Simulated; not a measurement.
# AlO (quartet): PBE, r2SCAN, PBE0, B3LYP, wB97M-V, B2PLYP over vertical spin and charge gaps, cc-pVDZ, part 2 of 3

Gaussian basis; cc-pVDZ, all electrons in the functionals, frozen cores in the correlation of double hybrids and RPA. The steps go on from the part before.

**15. PBE0, charge 1, triplet**

File in.yaml:

```yaml
crystal:
  periodic: [false, false, false]
  atoms:
    - {symbol: Al, position_ang: [0.000000, 0.000000, 0.000000]}
    - {symbol: O, position_ang: [0.000000, 0.000000, 1.784100]}
basis:
  gaussian: {orbitals: cc-pVDZ}
total_charge: 1
magnetization: {spin_polarized: true, initial_magnetization: 2}
hamiltonian: {xc: {name: PBE0}}
output: {forces: true, orbitals: {seedname: orbitals}}
```

Launch:

```bash
$ dft run in.yaml --threads 1 --pin off --events-out ev --progress --plain --max-ram 3328MiB --backend cpu
```

The log of the run, shortened:

```text
Functional definition: PBE0
  name "PBE0"
  cite "Adamo & Barone, J. Chem. Phys. 110, 6158 (1999) doi:10.1063/1.478522"
  cite "Perdew, Burke & Ernzerhof, Phys. Rev. Lett. 77, 3865 (1996) doi:10.1103/PhysRevLett.77.3865"
  parent pbe
[...]
309 factors; integrals over basis functions are off by at most 6.8e-4 eV
[...]
mean field -8627.58227109 eV, -317.0578004774 hartree, gradient 8.1e-6 eV, S^2 2.009014; 0 other end points of the search recorded, 0 dependent functions left out
[...]
reference -8627.58229365 eV, -317.0578013064 hartree; 11, 9 occupied and 21, 23 virtual orbitals, 309 factors
Total energy: -8627.58229365 eV, -317.0578013064 hartree
Atom 0 at     0.000000     0.000000     0.000000 Å, force    -0.000000    -0.000000    -0.257702 eV/Å
Atom 1 at     0.000000     0.000000     1.784100 Å, force    -0.000000     0.000000     0.257702 eV/Å
Dipole moment:     0.000000    -0.000000    -0.971005 e Å
```

Wall time 0.7 s (1 thread of AMD EPYC 7R13, shared host).

From the report: ⟨S²⟩ of the determinant 2.009 (pure triplet: 2.00).

From charge 0, quartet: +6.439 eV.

**16. PBE0, charge 1, quintet**

Edit in.yaml of step 15 so:

```diff
@@ -8,3 +8,3 @@
 total_charge: 1
-magnetization: {spin_polarized: true, initial_magnetization: 2}
+magnetization: {spin_polarized: true, initial_magnetization: 4}
 hamiltonian: {xc: {name: PBE0}}
```

The command is unchanged.

The log of the run, shortened:

```text
Functional definition: PBE0
  name "PBE0"
  cite "Adamo & Barone, J. Chem. Phys. 110, 6158 (1999) doi:10.1063/1.478522"
  cite "Perdew, Burke & Ernzerhof, Phys. Rev. Lett. 77, 3865 (1996) doi:10.1103/PhysRevLett.77.3865"
  parent pbe
[...]
309 factors; integrals over basis functions are off by at most 6.8e-4 eV
[...]
mean field -8622.13754782 eV, -316.8577105877 hartree, gradient 1.3e-5 eV, S^2 6.003248; 2 other end points of the search recorded, 0 dependent functions left out
[...]
reference -8622.13757357 eV, -316.8577115340 hartree; 12, 8 occupied and 20, 24 virtual orbitals, 309 factors
Total energy: -8622.13757357 eV, -316.8577115340 hartree
Atom 0 at     0.000000     0.000000     0.000000 Å, force     0.000000    -0.000000    -6.003126 eV/Å
Atom 1 at     0.000000     0.000000     1.784100 Å, force     0.000000     0.000000     6.003126 eV/Å
Dipole moment:    -0.000000    -0.000000    -0.096240 e Å
```

Run time: 0.76 s. Hardware: 1 thread of AMD EPYC 7R13, shared host.

From the report: ⟨S²⟩ of the determinant 6.003 (pure quintet: 6.00).

From charge 0, quartet: +11.884 eV.

Orbitals, density, ELF and potential are computed afterwards from the orbital file.

Frontier orbitals at PBE0/cc-pVDZ (alpha spin), with the share of their density that lies nearest to each atom:

| orbital | energy (eV) | lies on |
| --- | --- | --- |
| HOMO | -10.70 | Al1 87 %; O2 13 % |
| LUMO | -8.61 | Al1 87 %; O2 13 % |

ELF in a plane through or near 2 of the atoms.

Ten even steps from ' ' (0.00) to '@' (1.00):
```
          ....::==++++++==::..                          
        ..--==**%%%%%%%%##++--..                        
        --**%%@@@@@@@@@@%%++--                          
      ::**%%@@@@@@@@@@@@%%++::                          
      ::##@@@@@@@@@@@@@@%%==::                          
      --##@@@@@@@@@@@@@@%%==::    ........              
      --##@@@@@@%%**++++++--::..::--====--::..          
      ::++##%%**::      ..::--++**########++--..        
      ..--++++....++##**..::++%%##**##@@%%##++::        
        ::--::  --####%%==--**@@==..==@@@@##**--        
        ::--::  --##**##==--**@@==..==@@@@%%**--        
      ..--====....**##**::::++%%##**##@@%%##++::        
      ::++##%%**::........::--++**########++--..        
      --##@@@@@@%%**++++++--::::::--====--::..          
      --##@@@@@@@@@@@@@@%%==::    ........              
      ::##@@@@@@@@@@@@@@%%==::                          
      ::**%%@@@@@@@@@@@@%%++--                          
        --**%%@@@@@@@@@@%%++--                          
        ..--==##%%%%@@%%##++--..                        
            ..::==++++++==::..                          
```
The map spans 7.0 Å across and 5.2 Å up, centred on the molecule. Atoms in the plane (x, y in Å): Al1 (-0.9, 0.0), O2 (0.9, 0.0).

log10 of the density (e/Å³) in the same plane.

Values, 10 rows by 14 columns:
```
-3.7 -3.3 -2.9 -2.6 -2.4 -2.3 -2.4 -2.6 -2.9 -3.2 -3.8 -4.0 -4.0 -4.0
-3.4 -2.9 -2.4 -2.0 -1.7 -1.6 -1.7 -1.9 -2.4 -2.8 -3.3 -3.8 -4.0 -4.0
-3.2 -2.7 -2.0 -1.6 -1.2 -1.0 -1.2 -1.5 -1.8 -2.0 -2.4 -3.0 -4.0 -4.0
-3.1 -2.5 -1.7 -1.2 -0.7 -0.6 -0.7 -0.9 -0.7 -0.8 -1.3 -1.9 -3.2 -4.0
-3.1 -2.4 -1.6 -1.0  0.0  1.0  0.0 -0.2  0.5  0.5 -0.4 -1.3 -2.7 -3.9
-3.1 -2.4 -1.6 -1.0  0.5  1.7  0.5  0.0  1.0  1.0 -0.2 -1.1 -2.6 -3.8
-3.1 -2.5 -1.6 -1.1 -0.5 -0.2 -0.5 -0.5  0.0  0.0 -0.8 -1.5 -2.9 -4.0
-3.2 -2.6 -1.8 -1.3 -0.9 -0.8 -0.9 -1.2 -1.3 -1.4 -1.8 -2.4 -3.7 -4.0
-3.3 -2.8 -2.2 -1.7 -1.3 -1.2 -1.3 -1.6 -2.1 -2.3 -2.7 -3.3 -4.0 -4.0
-3.6 -3.1 -2.6 -2.3 -2.0 -1.9 -2.0 -2.3 -2.7 -3.0 -3.6 -4.0 -4.0 -4.0
```
The map spans 7.0 Å across and 5.2 Å up, centred on the molecule. Atoms in the plane (x, y in Å): Al1 (-0.9, 0.0), O2 (0.9, 0.0).

On the surface of density 0.002 e/bohr³ the electrostatic potential runs from 5.01 to 9.90 V.

The spin density lies nearest to O2 55 %; Al1 45 %.

**17. B3LYP, charge 0, quartet**

File in.yaml:

```yaml
crystal:
  periodic: [false, false, false]
  atoms:
    - {symbol: Al, position_ang: [0.000000, 0.000000, 0.000000]}
    - {symbol: O, position_ang: [0.000000, 0.000000, 1.784100]}
basis:
  gaussian: {orbitals: cc-pVDZ}
magnetization: {spin_polarized: true, initial_magnetization: 3}
hamiltonian: {xc: {name: B3LYP}}
```

The command is unchanged.

The log of the run, shortened:

```text
Functional definition: B3LYP
  name "B3LYP"
  cite "Stephens, Devlin, Chabalowski & Frisch, J. Phys. Chem. 98, 11623 (1994) doi:10.1021/j100096a001"
  cite "Becke, Phys. Rev. A 38, 3098 (1988) doi:10.1103/PhysRevA.38.3098"
  cite "Lee, Yang & Parr, Phys. Rev. B 37, 785 (1988) doi:10.1103/PhysRevB.37.785"
  cite "Vosko, Wilk & Nusair, Can. J. Phys. 58, 1200 (1980) doi:10.1139/p80-159"
[...]
311 factors; integrals over basis functions are off by at most 6.8e-4 eV
[...]
mean field -8639.69789133 eV, -317.5030413088 hartree, gradient 6.6e-6 eV, S^2 3.754837; 4 other end points of the search recorded, 0 dependent functions left out
reference -8639.69806576 eV, -317.5030477191 hartree; 12, 9 occupied and 20, 23 virtual orbitals, 311 factors
Total energy: -8639.69806576 eV, -317.5030477191 hartree
```

Run time: 1.6 s. Hardware: 1 thread of AMD EPYC 7R13, shared host.

From the report: ⟨S²⟩ of the determinant 3.755 (pure quartet: 3.75).

**18. B3LYP, charge 0, doublet**

Edit in.yaml of step 17 so:

```diff
@@ -7,3 +7,3 @@
   gaussian: {orbitals: cc-pVDZ}
-magnetization: {spin_polarized: true, initial_magnetization: 3}
+magnetization: {spin_polarized: true, initial_magnetization: 1}
 hamiltonian: {xc: {name: B3LYP}}
```

Same command.

The log of the run, shortened:

```text
Functional definition: B3LYP
  name "B3LYP"
  cite "Stephens, Devlin, Chabalowski & Frisch, J. Phys. Chem. 98, 11623 (1994) doi:10.1021/j100096a001"
  cite "Becke, Phys. Rev. A 38, 3098 (1988) doi:10.1103/PhysRevA.38.3098"
  cite "Lee, Yang & Parr, Phys. Rev. B 37, 785 (1988) doi:10.1103/PhysRevB.37.785"
  cite "Vosko, Wilk & Nusair, Can. J. Phys. 58, 1200 (1980) doi:10.1139/p80-159"
[...]
309 factors; integrals over basis functions are off by at most 6.8e-4 eV
[...]
mean field -8642.92195722 eV, -317.6215235448 hartree, gradient 3.7e-6 eV, S^2 0.764460; 1 other end points of the search recorded, 0 dependent functions left out
reference -8642.92211985 eV, -317.6215295214 hartree; 11, 10 occupied and 21, 22 virtual orbitals, 309 factors
Total energy: -8642.92211985 eV, -317.6215295214 hartree
```

It took 1.2 s on 1 thread of AMD EPYC 7R13, shared host.

From the report: ⟨S²⟩ of the determinant 0.764 (pure doublet: 0.75).

From charge 0, quartet: -3.224 eV.

**19. B3LYP, charge 0, sextet**

Edit in.yaml of step 18 so:

```diff
@@ -7,3 +7,3 @@
   gaussian: {orbitals: cc-pVDZ}
-magnetization: {spin_polarized: true, initial_magnetization: 1}
+magnetization: {spin_polarized: true, initial_magnetization: 5}
 hamiltonian: {xc: {name: B3LYP}}
```

Launched as before.

The log of the run, shortened:

```text
Functional definition: B3LYP
  name "B3LYP"
  cite "Stephens, Devlin, Chabalowski & Frisch, J. Phys. Chem. 98, 11623 (1994) doi:10.1021/j100096a001"
  cite "Becke, Phys. Rev. A 38, 3098 (1988) doi:10.1103/PhysRevA.38.3098"
  cite "Lee, Yang & Parr, Phys. Rev. B 37, 785 (1988) doi:10.1103/PhysRevB.37.785"
  cite "Vosko, Wilk & Nusair, Can. J. Phys. 58, 1200 (1980) doi:10.1139/p80-159"
[...]
311 factors; integrals over basis functions are off by at most 6.8e-4 eV
[...]
mean field -8633.93050129 eV, -317.2910936342 hartree, gradient 1.6e-5 eV, S^2 8.752993; 1 other end points of the search recorded, 0 dependent functions left out
reference -8633.93068558 eV, -317.2911004067 hartree; 13, 8 occupied and 19, 24 virtual orbitals, 311 factors
Total energy: -8633.93068558 eV, -317.2911004067 hartree
```

Wall time 0.67 s (1 thread of AMD EPYC 7R13, shared host).

From the report: ⟨S²⟩ of the determinant 8.753 (pure sextet: 8.75).

From charge 0, quartet: +5.767 eV.

**20. B3LYP, charge 1, triplet**

Edit in.yaml of step 19 so:

```diff
@@ -7,3 +7,4 @@
   gaussian: {orbitals: cc-pVDZ}
-magnetization: {spin_polarized: true, initial_magnetization: 5}
+total_charge: 1
+magnetization: {spin_polarized: true, initial_magnetization: 2}
 hamiltonian: {xc: {name: B3LYP}}
```

The command is unchanged.

The log of the run, shortened:

```text
Functional definition: B3LYP
  name "B3LYP"
  cite "Stephens, Devlin, Chabalowski & Frisch, J. Phys. Chem. 98, 11623 (1994) doi:10.1021/j100096a001"
  cite "Becke, Phys. Rev. A 38, 3098 (1988) doi:10.1103/PhysRevA.38.3098"
  cite "Lee, Yang & Parr, Phys. Rev. B 37, 785 (1988) doi:10.1103/PhysRevB.37.785"
  cite "Vosko, Wilk & Nusair, Can. J. Phys. 58, 1200 (1980) doi:10.1139/p80-159"
[...]
309 factors; integrals over basis functions are off by at most 6.8e-4 eV
[...]
mean field -8633.39612463 eV, -317.2714556542 hartree, gradient 1.1e-5 eV, S^2 2.008363; 0 other end points of the search recorded, 0 dependent functions left out
reference -8633.39628976 eV, -317.2714617226 hartree; 11, 9 occupied and 21, 23 virtual orbitals, 309 factors
Total energy: -8633.39628976 eV, -317.2714617226 hartree
```

Run time: 0.82 s. Hardware: 1 thread of AMD EPYC 7R13, shared host.

From the report: ⟨S²⟩ of the determinant 2.008 (pure triplet: 2.00).

From charge 0, quartet: +6.302 eV.

**21. B3LYP, charge 1, quintet**

Edit in.yaml of step 20 so:

```diff
@@ -8,3 +8,3 @@
 total_charge: 1
-magnetization: {spin_polarized: true, initial_magnetization: 2}
+magnetization: {spin_polarized: true, initial_magnetization: 4}
 hamiltonian: {xc: {name: B3LYP}}
```

Launched as before.

The log of the run, shortened:

```text
Functional definition: B3LYP
  name "B3LYP"
  cite "Stephens, Devlin, Chabalowski & Frisch, J. Phys. Chem. 98, 11623 (1994) doi:10.1021/j100096a001"
  cite "Becke, Phys. Rev. A 38, 3098 (1988) doi:10.1103/PhysRevA.38.3098"
  cite "Lee, Yang & Parr, Phys. Rev. B 37, 785 (1988) doi:10.1103/PhysRevB.37.785"
  cite "Vosko, Wilk & Nusair, Can. J. Phys. 58, 1200 (1980) doi:10.1139/p80-159"
[...]
309 factors; integrals over basis functions are off by at most 6.8e-4 eV
[...]
mean field -8627.63662913 eV, -317.0597980985 hartree, gradient 1.2e-5 eV, S^2 6.003254; 3 other end points of the search recorded, 0 dependent functions left out
reference -8627.63680557 eV, -317.0598045825 hartree; 12, 8 occupied and 20, 24 virtual orbitals, 309 factors
Total energy: -8627.63680557 eV, -317.0598045825 hartree
```

Run time: 1.1 s. Hardware: 1 thread of AMD EPYC 7R13, shared host.

From the report: ⟨S²⟩ of the determinant 6.003 (pure quintet: 6.00).

From charge 0, quartet: +12.061 eV.

**22. wB97M-V, charge 0, quartet**

File in.yaml:

```yaml
crystal:
  periodic: [false, false, false]
  atoms:
    - {symbol: Al, position_ang: [0.000000, 0.000000, 0.000000]}
    - {symbol: O, position_ang: [0.000000, 0.000000, 1.784100]}
basis:
  gaussian: {orbitals: cc-pVDZ}
magnetization: {spin_polarized: true, initial_magnetization: 3}
hamiltonian: {xc: {name: wB97M-V}}
output: {forces: true, orbitals: {seedname: orbitals}}
```

Launched as before.

The log of the run:

```text
Functional definition: wB97M-V
  name "wB97M-V"
  cite "Mardirossian & Head-Gordon, J. Chem. Phys. 144, 214110 (2016) doi:10.1063/1.4952647"
  cite "Becke, J. Chem. Phys. 107, 8554 (1997) doi:10.1063/1.475007"
  cite "Vydrov & Van Voorhis, J. Chem. Phys. 133, 244103 (2010) doi:10.1063/1.3521275"
  # Of w^i u^j: cxij and so on, Table III.
  parameter omega = 0.3/bohr
  parameter cx = 0.15
  parameter cx01 = 1.007
  parameter cx10 = 0.259
  parameter css00 = 0.443
  parameter css04 = -1.437
  parameter css10 = -4.535
  parameter css20 = -3.390
  parameter css43 = 4.278
  parameter cos00 = 1.000
  parameter cos10 = 1.358
  parameter cos20 = 2.924
  parameter cos21 = -8.812
  parameter cos60 = -1.390
  parameter cos61 = 9.142
  parameter b = 6.0
  parameter c = 0.01
  gx(w, u) = 1 - cx + cx01*u + cx10*w
  gss(w, u) = css00 + css04*u^4 + css10*w + css20*w^2 + css43*w^4*u^3
  gos(w, u) = cos00 + cos10*w + (cos20 + cos21*u)*w^2 + (cos60 + cos61*u)*w^6
  exchange = spin_sum(e_x_unif_sr(omega)*gx(b97_w, b97_u_x)) + cx*exact_x_sr(omega) + exact_x_lr(omega)
  correlation = spin_sum(e_c_pw_mod_same_spin*gss(b97_w, b97_u_same))
      + integral(e_c_pw_mod_opposite_spin*gos(b97_w_opposite, b97_u_opposite)) + vv10(b, c)
311 factors; integrals over basis functions are off by at most 6.8e-4 eV
91 factors; integrals over basis functions are off by at most 1.9e-5 eV
mean field evaluation 1: about -8636.7064 eV, gradient 1.4e1 eV
mean field evaluation 2: about -8636.7638 eV, gradient 1.5e1 eV
mean field evaluation 4: about -8637.7964 eV, gradient 6.7e-1 eV
mean field evaluation 8: about -8637.8289 eV, gradient 6.1e-2 eV
mean field evaluation 16: about -8637.8291 eV, gradient 5.8e-5 eV
mean field evaluation 32: about -8636.7064 eV, gradient 1.4e1 eV
mean field -8638.04173778 eV, -317.4421787885 hartree, gradient 9.9e-6 eV, S^2 3.754880; 3 other end points of the search recorded, 0 dependent functions left out
the calculation of the forces begins
reference -8638.04176825 eV, -317.4421799081 hartree; 12, 9 occupied and 20, 23 virtual orbitals, 311 factors
Total energy: -8638.04176825 eV, -317.4421799081 hartree
Atom 0 at     0.000000     0.000000     0.000000 Å, force    -0.000000    -0.000000    -0.964779 eV/Å
Atom 1 at     0.000000     0.000000     1.784100 Å, force    -0.000000     0.000000     0.964779 eV/Å
Dipole moment:     0.000000    -0.000000    -0.379778 e Å
```

Wall time 6.5 s (1 thread of AMD EPYC 7R13, shared host).

From the report: ⟨S²⟩ of the determinant 3.755 (pure quartet: 3.75).

**23. wB97M-V, charge 0, doublet**

File in.yaml:

```yaml
crystal:
  periodic: [false, false, false]
  atoms:
    - {symbol: Al, position_ang: [0.000000, 0.000000, 0.000000]}
    - {symbol: O, position_ang: [0.000000, 0.000000, 1.784100]}
basis:
  gaussian: {orbitals: cc-pVDZ}
magnetization: {spin_polarized: true, initial_magnetization: 1}
hamiltonian: {xc: {name: wB97M-V}}
output: {orbitals: {seedname: orbitals}}
```

Launched as before.

The log of the run, shortened:

```text
Functional definition: wB97M-V
  name "wB97M-V"
  cite "Mardirossian & Head-Gordon, J. Chem. Phys. 144, 214110 (2016) doi:10.1063/1.4952647"
  cite "Becke, J. Chem. Phys. 107, 8554 (1997) doi:10.1063/1.475007"
  cite "Vydrov & Van Voorhis, J. Chem. Phys. 133, 244103 (2010) doi:10.1063/1.3521275"
  # Of w^i u^j: cxij and so on, Table III.
[...]
  gx(w, u) = 1 - cx + cx01*u + cx10*w
[...]
309 factors; integrals over basis functions are off by at most 6.8e-4 eV
91 factors; integrals over basis functions are off by at most 1.9e-5 eV
[...]
mean field -8641.41612196 eV, -317.5661851196 hartree, gradient 3.9e-6 eV, S^2 0.764601; 1 other end points of the search recorded, 0 dependent functions left out
reference -8641.41615618 eV, -317.5661863775 hartree; 11, 10 occupied and 21, 22 virtual orbitals, 309 factors
Total energy: -8641.41615618 eV, -317.5661863775 hartree
```

Wall time 3.9 s (1 thread of AMD EPYC 7R13, shared host).

From the report: ⟨S²⟩ of the determinant 0.765 (pure doublet: 0.75).

From charge 0, quartet: -3.374 eV.

**24. wB97M-V, charge 0, sextet**

File in.yaml:

```yaml
crystal:
  periodic: [false, false, false]
  atoms:
    - {symbol: Al, position_ang: [0.000000, 0.000000, 0.000000]}
    - {symbol: O, position_ang: [0.000000, 0.000000, 1.784100]}
basis:
  gaussian: {orbitals: cc-pVDZ}
magnetization: {spin_polarized: true, initial_magnetization: 5}
hamiltonian: {xc: {name: wB97M-V}}
output: {forces: true, orbitals: {seedname: orbitals}}
```

Launched as before.

The log of the run:

```text
Functional definition: wB97M-V
  name "wB97M-V"
  cite "Mardirossian & Head-Gordon, J. Chem. Phys. 144, 214110 (2016) doi:10.1063/1.4952647"
  cite "Becke, J. Chem. Phys. 107, 8554 (1997) doi:10.1063/1.475007"
  cite "Vydrov & Van Voorhis, J. Chem. Phys. 133, 244103 (2010) doi:10.1063/1.3521275"
  # Of w^i u^j: cxij and so on, Table III.
  parameter omega = 0.3/bohr
  parameter cx = 0.15
  parameter cx01 = 1.007
  parameter cx10 = 0.259
  parameter css00 = 0.443
  parameter css04 = -1.437
  parameter css10 = -4.535
  parameter css20 = -3.390
  parameter css43 = 4.278
  parameter cos00 = 1.000
  parameter cos10 = 1.358
  parameter cos20 = 2.924
  parameter cos21 = -8.812
  parameter cos60 = -1.390
  parameter cos61 = 9.142
  parameter b = 6.0
  parameter c = 0.01
  gx(w, u) = 1 - cx + cx01*u + cx10*w
  gss(w, u) = css00 + css04*u^4 + css10*w + css20*w^2 + css43*w^4*u^3
  gos(w, u) = cos00 + cos10*w + (cos20 + cos21*u)*w^2 + (cos60 + cos61*u)*w^6
  exchange = spin_sum(e_x_unif_sr(omega)*gx(b97_w, b97_u_x)) + cx*exact_x_sr(omega) + exact_x_lr(omega)
  correlation = spin_sum(e_c_pw_mod_same_spin*gss(b97_w, b97_u_same))
      + integral(e_c_pw_mod_opposite_spin*gos(b97_w_opposite, b97_u_opposite)) + vv10(b, c)
311 factors; integrals over basis functions are off by at most 6.8e-4 eV
91 factors; integrals over basis functions are off by at most 1.9e-5 eV
mean field evaluation 1: about -8630.0163 eV, gradient 1.4e1 eV
mean field evaluation 2: about -8631.6929 eV, gradient 1.1e1 eV
mean field evaluation 4: about -8632.2760 eV, gradient 5.9e-1 eV
mean field evaluation 8: about -8632.3165 eV, gradient 2.6e-2 eV
mean field evaluation 16: about -8632.3165 eV, gradient 2.4e-5 eV
mean field -8632.31647126 eV, -317.2317791246 hartree, gradient 2.4e-5 eV, S^2 8.753169; 1 other end points of the search recorded, 0 dependent functions left out
the calculation of the forces begins
reference -8632.31650215 eV, -317.2317802596 hartree; 13, 8 occupied and 19, 24 virtual orbitals, 311 factors
Total energy: -8632.31650215 eV, -317.2317802596 hartree
Atom 0 at     0.000000     0.000000     0.000000 Å, force    -0.000000    -0.000000    -6.169003 eV/Å
Atom 1 at     0.000000     0.000000     1.784100 Å, force     0.000000     0.000000     6.169003 eV/Å
Dipole moment:     0.000000    -0.000000     0.538839 e Å
```

Run time: 2.4 s. Hardware: 1 thread of AMD EPYC 7R13, shared host.

From the report: ⟨S²⟩ of the determinant 8.753 (pure sextet: 8.75).

From charge 0, quartet: +5.725 eV.

**25. wB97M-V, charge 1, triplet**

Edit in.yaml of step 24 so:

```diff
@@ -7,3 +7,4 @@
   gaussian: {orbitals: cc-pVDZ}
-magnetization: {spin_polarized: true, initial_magnetization: 5}
+total_charge: 1
+magnetization: {spin_polarized: true, initial_magnetization: 2}
 hamiltonian: {xc: {name: wB97M-V}}
```

The command is unchanged.

The log of the run:

```text
Functional definition: wB97M-V
  name "wB97M-V"
  cite "Mardirossian & Head-Gordon, J. Chem. Phys. 144, 214110 (2016) doi:10.1063/1.4952647"
  cite "Becke, J. Chem. Phys. 107, 8554 (1997) doi:10.1063/1.475007"
  cite "Vydrov & Van Voorhis, J. Chem. Phys. 133, 244103 (2010) doi:10.1063/1.3521275"
  # Of w^i u^j: cxij and so on, Table III.
  parameter omega = 0.3/bohr
  parameter cx = 0.15
  parameter cx01 = 1.007
  parameter cx10 = 0.259
  parameter css00 = 0.443
  parameter css04 = -1.437
  parameter css10 = -4.535
  parameter css20 = -3.390
  parameter css43 = 4.278
  parameter cos00 = 1.000
  parameter cos10 = 1.358
  parameter cos20 = 2.924
  parameter cos21 = -8.812
  parameter cos60 = -1.390
  parameter cos61 = 9.142
  parameter b = 6.0
  parameter c = 0.01
  gx(w, u) = 1 - cx + cx01*u + cx10*w
  gss(w, u) = css00 + css04*u^4 + css10*w + css20*w^2 + css43*w^4*u^3
  gos(w, u) = cos00 + cos10*w + (cos20 + cos21*u)*w^2 + (cos60 + cos61*u)*w^6
  exchange = spin_sum(e_x_unif_sr(omega)*gx(b97_w, b97_u_x)) + cx*exact_x_sr(omega) + exact_x_lr(omega)
  correlation = spin_sum(e_c_pw_mod_same_spin*gss(b97_w, b97_u_same))
      + integral(e_c_pw_mod_opposite_spin*gos(b97_w_opposite, b97_u_opposite)) + vv10(b, c)
309 factors; integrals over basis functions are off by at most 6.8e-4 eV
91 factors; integrals over basis functions are off by at most 1.9e-5 eV
mean field evaluation 1: about -8621.0919 eV, gradient 4.8e1 eV
mean field evaluation 2: about -8588.5420 eV, gradient 9.4e1 eV
mean field evaluation 4: about -8632.0124 eV, gradient 1.4e0 eV
mean field evaluation 8: about -8632.0603 eV, gradient 7.3e-2 eV
mean field evaluation 16: about -8632.0605 eV, gradient 3.7e-5 eV
mean field -8632.06053440 eV, -317.2223736185 hartree, gradient 3.8e-5 eV, S^2 2.010063; 0 other end points of the search recorded, 0 dependent functions left out
the calculation of the forces begins
reference -8632.06056833 eV, -317.2223748653 hartree; 11, 9 occupied and 21, 23 virtual orbitals, 309 factors
Total energy: -8632.06056833 eV, -317.2223748653 hartree
Atom 0 at     0.000000     0.000000     0.000000 Å, force    -0.000000    -0.000000    -0.333019 eV/Å
Atom 1 at     0.000000     0.000000     1.784100 Å, force    -0.000000     0.000000     0.333019 eV/Å
Dipole moment:     0.000000    -0.000000    -0.976492 e Å
```

It took 2.7 s on 1 thread of AMD EPYC 7R13, shared host.

From the report: ⟨S²⟩ of the determinant 2.010 (pure triplet: 2.00).

From charge 0, quartet: +5.981 eV.

(Continued in part 3 of 3.)
